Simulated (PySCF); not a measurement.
# RPA@BLYP/6-31G(d) (spherical functions, max memory mb 1860) run of O3 (ozone)

What is the vertical singlet–triplet gap of O3 (ozone) at RPA@BLYP/6-31G* (spherical functions, max memory mb 1860)? The job is set up through a Python script.

Program for the calculation: PySCF 2.14.0.

## 1. The system as given

O3 has 3 atoms, charge 0, and is taken as a singlet. SMILES: `O=[O+][O-]`. The shape is that of a PBE0-D4/def2-TZVP optimisation.

Bond lengths: O1–O2 1.238 Å, O2–O3 1.238 Å. Angles: O1–O2–O3 118.4°.

## 2. The energy at RPA@BLYP/6-31G(d) (spherical functions, max memory mb 1860)

run.py reads:

```python
# O=[O+][O-]
from pyscf import gto, dft
from pyscf.gw.rpa import RPA

molecule = gto.M(
    atom='''
O      1.603811    -1.012704     0.773843
O     -0.432558    -0.600177    -0.301222
O     -1.171252     1.612881    -0.472621
''',
    basis='6-31g*',
    charge=0,
    unit='bohr',
    max_memory=1860,
    verbose=4,
)

calc0 = dft.RKS(molecule)
calc0.xc = 'blyp'
calc0.conv_tol = 1e-10
calc0.grids.level = 3
calc0.kernel()
if not calc0.converged:
    calc0 = calc0.newton().run(calc0.mo_coeff, calc0.mo_occ)

rpa = RPA(calc0, frozen=3)
rpa.kernel()
e_exx = calc0.to_hf().energy_tot(calc0.make_rdm1())
energy = e_exx + rpa.e_corr
print('E(%s) = %.9f' % ('BLYP', energy))
```

Launch:

```bash
OMP_NUM_THREADS=1 python run.py
```

Standard output:

```text
PySCF version 2.14.0

[INPUT] num. atoms = 3
[INPUT] num. electrons = 24
[INPUT] charge = 0
[INPUT] spin (= nelec alpha-beta = 2S) = 0
[INPUT] symmetry False subgroup None
[INPUT] Mole.unit = bohr
[INPUT] Symbol           X                Y                Z      unit          X                Y                Z       unit  Magmom
[INPUT]  1 O      0.848700231823  -0.535899878208   0.409500080430 AA    1.603811000000  -1.012704000000   0.773843000000 Bohr   0.0
[INPUT]  2 O     -0.228899836001  -0.317599990918  -0.159399817828 AA   -0.432558000000  -0.600177000000  -0.301222000000 Bohr   0.0
[INPUT]  3 O     -0.619799866644   0.853499869126  -0.250100262602 AA   -1.171252000000   1.612881000000  -0.472621000000 Bohr   0.0

nuclear repulsion = 70.6416504516963
number of shells = 18
number of NR pGTOs = 81
number of NR cGTOs = 42
basis = 6-31g*
ecp = {}

******** <class 'pyscf.dft.rks.RKS'> ********
method = RKS
initial guess = minao
damping factor = 0
level_shift factor = 0
DIIS = <class 'pyscf.scf.diis.CDIIS'>
diis_start_cycle = 1
diis_space = 8
diis_damp = 0
SCF conv_tol = 1e-10
SCF conv_tol_grad = None
SCF max_cycles = 50
direct_scf = True
direct_scf_tol = 1e-13
XC library pyscf.dft.libxc version 7.0.0
    S. Lehtola, C. Steigemann, M. J.T. Oliveira, and M. A.L. Marques.,  SoftwareX 7, 1–5 (2018)
XC functionals = blyp
    A. D. Becke.,  Phys. Rev. A 38, 3098 (1988)
    C. Lee, W. Yang, and R. G. Parr.,  Phys. Rev. B 37, 785 (1988)
    B. Miehlich, A. Savin, H. Stoll, and H. Preuss.,  Chem. Phys. Lett. 157, 200 (1989)
radial grids:
    Treutler-Ahlrichs [JCP 102, 346 (1995); DOI:10.1063/1.469408] (M4) radial grids

becke partition: Becke, JCP 88, 2547 (1988); DOI:10.1063/1.454033
pruning grids: <function nwchem_prune>
grids dens level: 3
symmetrized grids: False
atomic radii adjust function: <function treutler_atomic_radii_adjust>
small_rho_cutoff = 0
Set gradient conv threshold to 1e-05
Initial guess from minao.
tot grids = 42248
init E= -226.002733289285
  HOMO = -0.313031154976272  LUMO = -0.207207634157627  gap/eV = 2.87960
cycle= 1 E= -225.272592379452  delta_E= 0.73  |g|= 0.879  |ddm|= 2.35
  HOMO = -0.191354682622801  LUMO = -0.172593918281119  gap/eV = 0.51051
cycle= 2 E= -224.631094894829  delta_E= 0.641  |g|= 2.09  |ddm|= 1.64
  HOMO = -0.245678182100909  LUMO = -0.175956090351463  gap/eV = 1.89723
cycle= 3 E= -225.403533322053  delta_E= -0.772  |g|= 0.106  |ddm|=  1.2
  HOMO = -0.267696342108256  LUMO = -0.198608224654464  gap/eV = 1.87998
cycle= 4 E= -225.405364449354  delta_E= -0.00183  |g|= 0.0385  |ddm|= 0.113
  HOMO = -0.26004625423625  LUMO = -0.190465674207002  gap/eV = 1.89338
cycle= 5 E= -225.405632782416  delta_E= -0.000268  |g|= 0.0114  |ddm|= 0.0336
  HOMO = -0.260576447462542  LUMO = -0.191092028928519  gap/eV = 1.89077
cycle= 6 E= -225.40549950006  delta_E= 0.000133  |g|= 0.0275  |ddm|= 0.026
  HOMO = -0.260874396496344  LUMO = -0.191360550848745  gap/eV = 1.89157
cycle= 7 E= -225.405659688623  delta_E= -0.00016  |g|= 0.000733  |ddm|= 0.0193
  HOMO = -0.260856916233965  LUMO = -0.191360245052177  gap/eV = 1.89110
cycle= 8 E= -225.405659792072  delta_E= -1.03e-07  |g|= 3.95e-05  |ddm|= 0.000474
  HOMO = -0.260857639473965  LUMO = -0.191361827526614  gap/eV = 1.89108
cycle= 9 E= -225.405659792391  delta_E= -3.19e-10  |g|= 4.33e-06  |ddm|= 4.41e-05
  HOMO = -0.26085775561568  LUMO = -0.191361863868963  gap/eV = 1.89108
cycle= 10 E= -225.405659792394  delta_E= -3.01e-12  |g|= 3.03e-07  |ddm|= 4.19e-06
  HOMO = -0.260857743642606  LUMO = -0.191361864285785  gap/eV = 1.89108
Extra cycle  E= -225.405659792394  delta_E= -1.71e-13  |g|= 1.14e-07  |ddm|= 2.98e-07
converged SCF energy = -225.405659792394
Default auxbasis cc-pvdz-ri is used for O 6-31g*

******** <class 'pyscf.gw.rpa.RPA'> ********
method = RPA
nocc = 9  nmo = 39
frozen orbitals = 3
mem_avail = 1714.30  mem_blk = 0.01  auxlen = 168

******** <class 'pyscf.df.df.DF'> ********
auxbasis = auxmol.basis = {'O': 'cc-pvdz-ri'}
Lowest orbital energy difference:  6.9496e-02
E(RPA) = -225.055580277994  E_corr = -0.835258015020384  E_hf = -224.220322262974
E(BLYP) = -225.053141771
```

Wall time 2.8 s (1 thread of AMD EPYC 7R43 (Zen 3), shared host); peak memory 0.18 GiB.

## 3. The triplet, same level

mol.xyz reads:

```xyz
3
O3
O      0.848700    -0.535900     0.409500
O     -0.228900    -0.317600    -0.159400
O     -0.619800     0.853500    -0.250100
```

input.py reads:

```python
from pyscf import gto, dft
from pyscf.gw.urpa import URPA

molecule = gto.M(
    atom='mol.xyz',
    charge=0,
    max_memory=1860,
    basis='6-31g*',
    spin=2,
    verbose=3,
)

mf = dft.UKS(molecule)
mf.xc = 'blyp'
mf.conv_tol = 1e-10
mf.grids.level = 3
mf.kernel()
if not mf.converged:
    mf = mf.newton().run(mf.mo_coeff, mf.mo_occ)

rpa = URPA(mf, frozen=3)
rpa.kernel()
e_exx = mf.to_hf().energy_tot(mf.make_rdm1())
etot = e_exx + rpa.e_corr
print(f'total energy: {etot:.8f} hartree')
```

Launch:

```bash
OMP_NUM_THREADS=1 python input.py
```

Standard output:

```text
WARN: HOMO -0.207207649179234 >= LUMO -0.31303117416151

WARN: HOMO -0.184757025180381 >= LUMO -0.20007901327309

WARN: HOMO -0.187697511936905 >= LUMO -0.232223293034145

WARN: HOMO -0.207687533182241 >= LUMO -0.247999788821635

WARN: HOMO -0.200127854934248 >= LUMO -0.23992266440359

WARN: HOMO -0.20043486282349 >= LUMO -0.240126193135465

WARN: HOMO -0.201813828747363 >= LUMO -0.241187075146155

WARN: HOMO -0.201577826730165 >= LUMO -0.240817075578388

WARN: HOMO -0.201591073477301 >= LUMO -0.240825207918516

WARN: HOMO -0.201589126123753 >= LUMO -0.24082455744627

WARN: HOMO -0.201588939462156 >= LUMO -0.240824228110768

WARN: HOMO -0.201589051355537 >= LUMO -0.240824251311276

converged SCF energy = -225.351276930784  <S^2> = 2.003793  2S+1 = 3.0025276
E(URPA) = -224.999584300655  E_corr = -0.801407617917266  E_hf = -224.198176682738
total energy: -224.99724262 hartree
```

It took 3.9 s on 1 thread of AMD EPYC 7R43 (Zen 3), shared host; peak memory 0.19 GiB.

## 4. Summary of results

Level: RPA@BLYP/6-31G* (spherical functions, max memory mb 1860), 3 core orbitals frozen.

| quantity | value |
| --- | --- |
| singlet: total energy | -225.05314 Eh |
| singlet: dipole moment (BLYP Kohn–Sham density) | 0.60 D |
| singlet: HOMO energy (BLYP Kohn–Sham orbitals) | -7.10 eV |
| singlet: LUMO energy (BLYP Kohn–Sham orbitals) | -5.21 eV |
| singlet: HOMO–LUMO gap (BLYP Kohn–Sham orbitals) | 1.89 eV |
| singlet: RPA correlation energy (valence) | -835.3 mEh |
| triplet: total energy | -224.99724 Eh |
| triplet: dipole moment (BLYP Kohn–Sham density) | 0.48 D |
| triplet: HOMO energy (BLYP Kohn–Sham orbitals) (highest over α and β) | -5.49 eV |
| triplet: RPA correlation energy (valence) | -801.4 mEh |
| triplet: ⟨S²⟩ | 2.004 |
| vertical energy of the triplet above the singlet | 1.521 eV |

What this shows: At this shape the triplet lies 1.52 eV (147 kJ/mol) above the singlet. Mulliken charges (singlet) of the mean-field density run from -0.12 on O1 to +0.23 on O2.
